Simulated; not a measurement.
# NO+ (triplet): inputs that go wrong

2 inputs are run for NO+ (triplet) as typed; the log has to tell whether the result can be used and what must change.

Program: an electronic-structure code, Gaussian basis. Level of theory: the settings change from run to run. These are calculated values, not measurements.

### Step 1. What is computed

The geometry is a PBE0/def2-TZVP stationary point (not a proven minimum) of the parent state, kept for this charge and spin.

2 atoms, charge 1, spin multiplicity 3.

Atoms are counted from 1 here; the program's logs count them from 0.

Bond lengths: N1–O2 1.140 Å.

### Step 2. Try 1

The input, in.yaml:

```yaml
crystal:
  periodic: [false, false, false]
  atoms:
    - {symbol: N, position_ang: [0.000000, 0.000000, 0.000000]}
    - {symbol: O, position_ang: [0.000000, 0.000000, 1.139769]}
basis:
  gaussian: {orbitals: 6-31G, point_charges: [{charge: -1.00, position_ang: [4.343, -0.499, -0.947]}]}
total_charge: 1
magnetization: {spin_polarized: true, initial_magnetization: 10}
correlation: {method: ccsd, electrons: all}
accuracy: high
output: {forces: true}
```

The run is started by

```console
dft run in.yaml --threads 1 --pin off --events-out ev --progress --plain --max-ram 2393MiB
```

Output, shortened:

```text
Functional definition: HF
  name "HF"
  cite "Fock, Z. Phys. 61, 126 (1930) doi:10.1007/BF01340294"
  parent pbe
[...]
356 factors; integrals over basis functions are off by at most 2.8e-9 eV
[...]
mean field -3408.78990705 eV, -125.2707185234 hartree, gradient 3.8e-8 eV, S^2 30.000012; 10 other end points of the search recorded, 0 dependent functions left out
determinant -3408.78990705 eV, -125.2707185234 hartree, with singles and doubles -3409.24802174 eV, -125.2875539278 hartree
determinant -3408.65381140 eV, -125.2657171002 hartree, with singles and doubles -3409.11218042 eV, -125.2825618512 hartree
determinant -3406.83008199 eV, -125.1986962806 hartree, with singles and doubles -3407.13845071 eV, -125.2100286221 hartree
determinant -3405.83355842 eV, -125.1620747150 hartree, with singles and doubles -3406.35689181 eV, -125.1813068625 hartree
determinant -3408.78990705 eV, -125.2707185234 hartree, with singles and doubles -3409.24810625 eV, -125.2875570334 hartree
determinant -3408.65381140 eV, -125.2657171002 hartree, with singles and doubles -3409.11227103 eV, -125.2825651810 hartree
reference -3408.78990705 eV, -125.2707185234 hartree; 12, 2 occupied and 6, 16 virtual orbitals, 356 factors
second order -0.31880641 eV of doubles, -0.00000000 eV of singles
cycle   1  -0.45820039 eV  change   -1.2e-6 eV  update   4.3e-6
[...]
cycle  12  -0.45820222 eV  change  -2.4e-10 eV  update  7.4e-10
[...]
Total energy: -3409.24810928 eV, -125.2875571445 hartree
Atom 0 at     0.000000     0.000000     0.000000 Å, force     0.089642    -0.010300  -104.508007 eV/Å
Atom 1 at     0.000000     0.000000     1.139769 Å, force     0.544741    -0.062589   104.226718 eV/Å
Dipole moment:     0.125125    -0.014377     0.344583 e Å
```

Wall time 1.2 s (1 thread of Arm Neoverse V1, shared host).

What is wrong: The run converged, which proves nothing about the input. Far too many unpaired electrons are asked for. Its energy belongs to the state of multiplicity 11, not to the triplet that was meant. Cure: set initial_magnetization to that of the wanted state.

### Step 3. Try 2

The input, in.yaml:

```yaml
crystal:
  periodic: [false, false, false]
  atoms:
    - {symbol: N, position_ang: [0.000000, 0.000000, 0.000000]}
    - {symbol: O, position_ang: [0.000000, 0.000000, 1.139769]}
basis:
  gaussian: {orbitals: cc-pVTZ}
total_charge: 1
magnetization: {spin_polarized: false, initial_magnetization: 2}
correlation: {method: fic_mrcisd_q, electrons: valence, active_space: {window: {electrons: 4, orbitals: 4}, places: [1, 2]}}
```

Same command.

Output:

```text
Error: invalid value for `correlation.active_space`: name one of window, places and ras
```

Run time: 0.03 s. Hardware: 1 thread of Arm Neoverse V1, shared host.

What is wrong: The run was refused. The active space is defined twice. Fix: keep one definition.

### Step 4. How the runs ended

```
try                  level      ended                                          cause    time
  1      CCSD on UHF/6-31G  converged  far too many unpaired electrons are asked for   1.2 s
  2  MRCISD+Q(4,4)/cc-pVTZ    refused              the active space is defined twice  0.03 s
```

1 converged, 1 refused. The input that converges on a wrong geometry or spin is the dangerous one: no error points at it, so geometry and ⟨S²⟩ have to be checked.
